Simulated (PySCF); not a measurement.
F$_{2}$, triplet, at the geometry of the source list (a higher spin typed on purpose: for a closed-shell molecule this is an excited state); R2SCAN/def2-TZVP (PySCF).

PySCF was given this input:
```python
from pyscf import gto, scf, dft

mol = gto.M(
    atom='''
F     0.70100000    0.00000000    0.00000000
F    -0.70100000    0.00000000    0.00000000
''',
    basis='def2-tzvp',
    spin=2,
    verbose=4,
)

mf = dft.UKS(mol)
mf.xc = 'r2scan'
mf.grids.atom_grid = (99, 590)
mf.grids.prune = None
mf.kernel()
```

Output, abridged:

```
PySCF version 2.14.0

[INPUT] verbose = 4
[INPUT] num. atoms = 2
[INPUT] num. electrons = 18
[INPUT] charge = 0
[INPUT] spin (= nelec alpha-beta = 2S) = 2
[INPUT] symmetry False subgroup None
[INPUT] Mole.unit = angstrom
[INPUT] Symbol           X                Y                Z      unit          X                Y                Z       unit  Magmom
[INPUT]  1 F      0.701000000000   0.000000000000   0.000000000000 AA    1.324698013320   0.000000000000   0.000000000000 Bohr   0.0
[INPUT]  2 F     -0.701000000000   0.000000000000   0.000000000000 AA   -1.324698013320   0.000000000000   0.000000000000 Bohr   0.0

nuclear repulsion = 30.5730057664194
number of shells = 22
number of NR pGTOs = 92
number of NR cGTOs = 62
basis = def2-tzvp
ecp = {}

******** <class 'pyscf.dft.uks.UKS'> ********
method = UKS
initial guess = minao
damping factor = 0
level_shift factor = 0
DIIS = <class 'pyscf.scf.diis.CDIIS'>
diis_start_cycle = 1
diis_space = 8
diis_damp = 0
SCF conv_tol = 1e-09
SCF conv_tol_grad = None
SCF max_cycles = 50
direct_scf = True
direct_scf_tol = 1e-13
number electrons alpha = 10  beta = 8
XC library pyscf.dft.libxc version 7.1.2
    S. Lehtola, C. Steigemann, M. J. T. Oliveira, and M. A. L. Marques,  SoftwareX 7, 1–5 (2018)
XC functionals = r2scan
    J. W. Furness, A. D. Kaplan, J. Ning, J. P. Perdew, and J. Sun,  J. Phys. Chem. Lett. 11, 8208–8215 (2020)
    J. W. Furness, A. D. Kaplan, J. Ning, J. P. Perdew, and J. Sun,  J. Phys. Chem. Lett. 11, 9248–9248 (2020)
    J. W. Furness, A. D. Kaplan, J. Ning, J. P. Perdew, and J. Sun,  J. Phys. Chem. Lett. 11, 8208–8215 (2020)
    J. W. Furness, A. D. Kaplan, J. Ning, J. P. Perdew, and J. Sun,  J. Phys. Chem. Lett. 11, 9248–9248 (2020)
radial grids:
    Treutler-Ahlrichs [JCP 102, 346 (1995); DOI:10.1063/1.469408] (M4) radial grids

becke partition: Becke, JCP 88, 2547 (1988); DOI:10.1063/1.454033
pruning grids: None
grids dens level: 3
symmetrized grids: False
atomic radii adjust function: <function treutler_atomic_radii_adjust>
User specified grid scheme (99, 590)
small_rho_cutoff = 0
Set gradient conv threshold to 3.16228e-05
tot grids = 116824
init E= -199.620888746268

cycle= 1 E= -199.39996032546  delta_E= 0.221  |g|= 0.165  |ddm|= 0.975

cycle= 2 E= -199.407541591167  delta_E= -0.00758  |g|= 0.0634  |ddm|= 0.116

cycle= 3 E= -199.408363341016  delta_E= -0.000822  |g|= 0.0367  |ddm|= 0.0578

cycle= 4 E= -199.408716707599  delta_E= -0.000353  |g|= 0.00711  |ddm|= 0.02

cycle= 5 E= -199.408731515073  delta_E= -1.48e-05  |g|= 0.00103  |ddm|= 0.00664

cycle= 6 E= -199.408731987966  delta_E= -4.73e-07  |g|= 9.24e-05  |ddm|= 0.000773

cycle= 7 E= -199.408731993734  delta_E= -5.77e-09  |g|= 7.36e-06  |ddm|= 0.000121

cycle= 8 E= -199.40873199376  delta_E= -2.65e-11  |g|= 1.03e-06  |ddm|= 8.53e-06

Extra cycle  E= -199.408731993762  delta_E= -1.88e-12  |g|= 9.49e-07  |ddm|= 3.74e-06
converged SCF energy = -199.408731993762  <S^2> = 2.0079445  2S+1 = 3.0052916
```
